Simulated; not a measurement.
CaB6:
Space group Pm-3m (No. 221); a = b = c = 4.127 Å, α = β = γ = 90.00°

| atom | site | symmetry | x | y | z |
|---|---|---|---|---|---|
| Ca | 1a | m-3m | 0.0000 | 0.0000 | 0.0000 |
| B | 6f | 4m.m | 0.2016 | 0.5000 | 0.5000 |

Relaxed with PBEsol.

Question: Which orbitals make up the states near the Fermi level in PBEsol in a plane-wave PAW code?

Answer: Within 0.5 eV of the Fermi level: B 2p 90 %, outside the projected shells 9 %. Projections are on Löwdin-orthogonalised atomic valence shells; empty p or d shells of many metals are not among them.

Question: Tabulate the density of states.

Answer: States/eV per cell of 7 atoms, in 0.25 eV bins, energy from the Fermi level.

| E (eV) | total | B 2p | B 2s | Ca 4s |
|---|---|---|---|---|
| -7.85 | 1.76 | 1.10 | 0.62 | 0.01 |
| -7.60 | 1.57 | 1.00 | 0.54 | 0.01 |
| -7.35 | 1.52 | 0.99 | 0.50 | 0.01 |
| -7.10 | 1.43 | 0.96 | 0.45 | 0.01 |
| -6.85 | 1.44 | 0.99 | 0.43 | 0.01 |
| -6.60 | 1.60 | 1.14 | 0.44 | 0.00 |
| -6.35 | 1.37 | 0.99 | 0.36 | 0.00 |
| -6.10 | 0.84 | 0.61 | 0.21 | 0.01 |
| -5.85 | 0.75 | 0.54 | 0.19 | 0.02 |
| -5.60 | 1.11 | 0.79 | 0.28 | 0.02 |
| -5.35 | 1.05 | 0.77 | 0.25 | 0.01 |
| -5.10 | 0.97 | 0.72 | 0.23 | 0.01 |
| -4.85 | 1.43 | 1.11 | 0.29 | 0.01 |
| -4.60 | 1.76 | 1.44 | 0.28 | 0.02 |
| -4.35 | 2.44 | 2.08 | 0.29 | 0.02 |
| -4.10 | 2.60 | 2.25 | 0.29 | 0.01 |
| -3.85 | 2.80 | 2.47 | 0.27 | 0.01 |
| -3.60 | 2.61 | 2.30 | 0.26 | 0.01 |
| -3.35 | 1.81 | 1.61 | 0.16 | 0.01 |
| -3.10 | 2.42 | 2.18 | 0.18 | 0.01 |
| -2.85 | 3.28 | 2.98 | 0.24 | 0.01 |
| -2.60 | 3.67 | 3.39 | 0.20 | 0.01 |
| -2.35 | 2.29 | 2.13 | 0.12 | 0.01 |
| -2.10 | 3.15 | 2.93 | 0.15 | 0.01 |
| -1.85 | 3.60 | 3.37 | 0.16 | 0.01 |
| -1.60 | 3.65 | 3.47 | 0.12 | 0.01 |
| -1.35 | 2.96 | 2.86 | 0.06 | 0.01 |
| -1.10 | 1.39 | 1.34 | 0.03 | 0.00 |
| -0.85 | 0.76 | 0.72 | 0.02 | 0.00 |
| -0.60 | 0.72 | 0.69 | 0.01 | 0.00 |
| -0.35 | 0.64 | 0.62 | 0.01 | 0.00 |
| -0.10 | 0.20 | 0.19 | 0.00 | 0.00 |
| 0.15 | 0.15 | 0.12 | 0.00 | 0.00 |
| 0.40 | 0.21 | 0.15 | 0.00 | 0.00 |
| 0.65 | 0.29 | 0.20 | 0.00 | 0.00 |
| 0.90 | 0.37 | 0.26 | 0.00 | 0.00 |
| 1.15 | 0.45 | 0.31 | 0.00 | 0.00 |
| 1.40 | 0.55 | 0.37 | 0.01 | 0.00 |
| 1.65 | 0.66 | 0.43 | 0.01 | 0.00 |
| 1.90 | 0.85 | 0.53 | 0.02 | 0.01 |
| 2.15 | 0.91 | 0.55 | 0.02 | 0.01 |
| 2.40 | 0.92 | 0.55 | 0.03 | 0.01 |
| 2.65 | 1.27 | 0.76 | 0.05 | 0.01 |
| 2.90 | 1.64 | 0.96 | 0.08 | 0.01 |
| 3.15 | 2.43 | 1.37 | 0.17 | 0.01 |
| 3.40 | 2.34 | 1.23 | 0.14 | 0.01 |
| 3.65 | 2.00 | 0.96 | 0.09 | 0.01 |
| 3.90 | 3.33 | 0.84 | 0.21 | 0.14 |
| 4.15 | 5.26 | 0.65 | 0.30 | 0.31 |
| 4.40 | 7.56 | 0.97 | 0.28 | 0.47 |
| 4.65 | 7.03 | 0.91 | 0.30 | 0.19 |

Symmetry was held in the PBEsol relaxation; of distortions, only those at the zone centre were tested. The measured gap is 1.00 eV (temperature not stated; as given in Zhigang Wu, D. J. Singh, R. E. Cohen, Physical Review B (2004), arXiv:cond-mat/0401246), which this level misses.

Potentials: the later of the program's two PAW sets.
